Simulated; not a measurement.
**B2PH+ (doublet): trial inputs and their diagnosis**

2 inputs are run for B2PH+ (doublet) as typed; the log has to tell whether the result can be used and what must change.

The runs use an electronic-structure code, Gaussian basis; the settings change from run to run.

19 further runs of the same task are left out: 1 for a known fault of the program, 6 that didn't finish, 12 set aside as unsound or not needed. Runs told in other sessions of the task aren't counted.

## 1. The system

The geometry is a PBE0/def2-TZVP stationary point (not a proven minimum) of the parent state, kept for this charge and spin.

4 atoms, charge 1, spin multiplicity 2.

Atoms are counted from 1 here; the program's logs count them from 0.

Bond lengths: B1–B2 1.551 Å, B1–H4 1.177 Å, B2–P3 1.763 Å. Angles: B2–B1–H4 180.0°, B1–B2–P3 180.0°.

As a file:

| atom | x (Å) | y (Å) | z (Å) |
| --- | --- | --- | --- |
| B1 | 0.00000 | 0.00000 | 0.92222 |
| B2 | 0.00000 | 0.00000 | -0.62918 |
| P3 | 0.00000 | 0.00000 | -2.39208 |
| H4 | 0.00000 | 0.00000 | 2.09903 |

## 2. Try 1

Input file in.yaml:

```yaml
crystal:
  periodic: [false, false, false]
  atoms:
    - {symbol: B, position_ang: [0.000000, 0.000000, 0.922225]}
    - {symbol: B, position_ang: [0.000000, 0.000000, -0.629175]}
    - {symbol: P, position_ang: [0.000000, 0.000000, -2.392075]}
    - {symbol: H, position_ang: [0.000000, 0.000000, 2.099025]}
basis:
  gaussian: {orbitals: cc-pVDZ}
total_charge: 1
magnetization: {spin_polarized: false, initial_magnetization: 1}
correlation: {active_space: {ras: {orbitals: [12, 1, 38], electrons: 22, max_holes: 2, max_particles: 2}, fixed_orbitals: true}}
```

Command:

```console
$ dft run in.yaml --threads 1 --pin off --events-out ev --progress --plain --max-ram 2393MiB
```

The log of the run:

```text
Functional definition: HF
  name "HF"
  cite "Fock, Z. Phys. 61, 126 (1930) doi:10.1007/BF01340294"
  parent pbe
  exchange = exact_x
  correlation = 0
500 factors; integrals over basis functions are off by at most 1.3e-3 eV
mean field evaluation 1: about -10618.6482 eV, gradient 1.6e1 eV
mean field evaluation 2: about -10618.7432 eV, gradient 1.6e1 eV
mean field evaluation 4: about -10619.8961 eV, gradient 1.8e0 eV
mean field evaluation 8: about -10619.9241 eV, gradient 3.5e-1 eV
mean field evaluation 16: about -10619.9481 eV, gradient 3.8e-2 eV
mean field evaluation 32: about -10619.8933 eV, gradient 1.8e0 eV
mean field evaluation 64: about -10619.9272 eV, gradient 7.0e-1 eV
mean field evaluation 96: about -10614.3552 eV, gradient 8.1e0 eV
mean field evaluation 128: about -10619.9482 eV, gradient 5.9e-6 eV
mean field -10619.94820768 eV, -390.2758981728 hartree, gradient 5.2e-6 eV, S^2 0.750000; 8 other end points of the search recorded, 0 dependent functions left out
reference -10619.94820768 eV, -390.2758981728 hartree; 13, 12 occupied and 38, 39 virtual orbitals, 500 factors
Error: 22 electrons in 51 orbitals form no window around the highest filled level of the reference
```

Wall time 0.81 s (1 thread of INTEL XEON PLATINUM 8581C at 2.30GHz, shared host).

Diagnosis: The run stopped with an error. The electron count of the restricted space is wrong. To mend it, count the correlated electrons again.

## 3. Try 2

Input file in.yaml:

```yaml
crystal:
  periodic: [false, false, false]
  atoms:
    - {symbol: B, position_ang: [0.000000, 0.000000, 0.922225]}
    - {symbol: B, position_ang: [0.000000, 0.000000, -0.629175]}
    - {symbol: P, position_ang: [0.000000, 0.000000, -2.392075]}
    - {symbol: H, position_ang: [0.000000, 0.000000, 2.099025]}
basis:
  gaussian: {orbitals: cc-pVDZ}
total_charge: 1
magnetization: {spin_polarized: false, initial_magnetization: 1}
correlation: {active_space: {ras: {orbitals: [5, 1, 38], electrons: 31, max_holes: 2, max_particles: 2}, fixed_orbitals: true}}
```

Launched as before.

The log of the run:

```text
Functional definition: HF
  name "HF"
  cite "Fock, Z. Phys. 61, 126 (1930) doi:10.1007/BF01340294"
  parent pbe
  exchange = exact_x
  correlation = 0
500 factors; integrals over basis functions are off by at most 1.3e-3 eV
mean field evaluation 1: about -10618.6482 eV, gradient 1.6e1 eV
mean field evaluation 2: about -10618.7432 eV, gradient 1.6e1 eV
mean field evaluation 4: about -10619.8961 eV, gradient 1.8e0 eV
mean field evaluation 8: about -10619.9241 eV, gradient 3.5e-1 eV
mean field evaluation 16: about -10619.9481 eV, gradient 3.8e-2 eV
mean field evaluation 32: about -10619.8933 eV, gradient 1.8e0 eV
mean field evaluation 64: about -10619.9272 eV, gradient 7.0e-1 eV
mean field evaluation 96: about -10614.3552 eV, gradient 8.1e0 eV
mean field evaluation 128: about -10619.9482 eV, gradient 5.9e-6 eV
mean field -10619.94820768 eV, -390.2758981728 hartree, gradient 5.2e-6 eV, S^2 0.750000; 8 other end points of the search recorded, 0 dependent functions left out
reference -10619.94820768 eV, -390.2758981728 hartree; 13, 12 occupied and 38, 39 virtual orbitals, 500 factors
Error: 31 electrons in 44 orbitals form no window around the highest filled level of the reference
```

Run time: 0.81 s. Hardware: 1 thread of INTEL XEON PLATINUM 8581C at 2.30GHz, shared host.

Diagnosis: The run stopped with an error. The electron count of the restricted space is wrong. Cure: count the correlated electrons again.

## 4. Summary

| try | level | ended | cause | time |
| --- | --- | --- | --- | --- |
| 1 | CISD/cc-pVDZ | stopped by an error | the electron count of the restricted space is wrong | 0.81 s |
| 2 | CISD/cc-pVDZ | stopped by an error | the electron count of the restricted space is wrong | 0.81 s |

2 stopped by an error.

Hardware used for the timed runs behind this: one thread of Intel Xeon Platinum 8581C. The machines were shared with other jobs. The program was a development build.
